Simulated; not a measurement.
Species: SiF$_{4}$, charge 0, singlet. SiF4 (tetrafluorosilane, SMILES F[Si](F)(F)F).
B3LYP-D3(BJ)/def2-TZVP minimum from the program:
```
Si
F 1 1.5673
F 1 1.5673 2 109.47
F 1 1.5673 2 109.47 3 -120.00
F 1 1.5673 2 109.47 4 -120.00
```
Charge 0, spin multiplicity 1.

Property: enthalpy of formation at 298 K (by atomisation, with harmonic B3LYP-D3(BJ) thermal terms and the atoms' measured values of the G2/97 table; no spin-orbit terms), in kcal/mol. UHF or UKS for unpaired electrons; spin-orbit terms are left out. CBS(X,Y): correlation extrapolated as X^-3, Hartree-Fock from the larger set (Q,5: extrapolated as (X+1)exp(-9√X)). A bracket is a step between two methods taken in the basis named. Functionals run without relativity, which enters their misses. '+ core + X2C': CCSD(T) terms for core correlation (cc-pwCVTZ, 1s frozen past Ne) and scalar relativity (cc-pVTZ-DK).

Measured: -386.0 kcal/mol, -1615.0 kJ/mol (G2/97 table in ASE (Curtiss et al.)); atomic spin-orbit terms, which the calculations lack, would raise the computed values.

Q: What does PBE/def2-TZVPD give here, and how do the other levels compare?

A: PBE gives -382.0 kcal/mol, 4.0 kcal/mol above it. Errors of the others: B3LYP/def2-TZVPD 18.8; PBE0/def2-TZVPD 20.2; wB97M-V/def2-TZVPD 7.4; CCSD(T)/CBS(cc-pV(Q+d)Z,cc-pV(5+d)Z) + core + X2C -2.7; CCSD(T)/CBS(cc-pV(Q+d)Z,cc-pV(5+d)Z) + [CCSDT(Q) - CCSD(T)]/cc-pV(D+d)Z + core + X2C -3.4 kcal/mol. Nearer than PBE: CCSD(T)/CBS(cc-pV(Q+d)Z,cc-pV(5+d)Z) + core + X2C, CCSD(T)/CBS(cc-pV(Q+d)Z,cc-pV(5+d)Z) + [CCSDT(Q) - CCSD(T)]/cc-pV(D+d)Z + core + X2C. The highest level lies 3.4 kcal/mol below the tabulated value. The atomic spin-orbit terms left out here, for Si and four F atoms, account for a good part of that; the measured values used for the atoms also carry uncertainty.
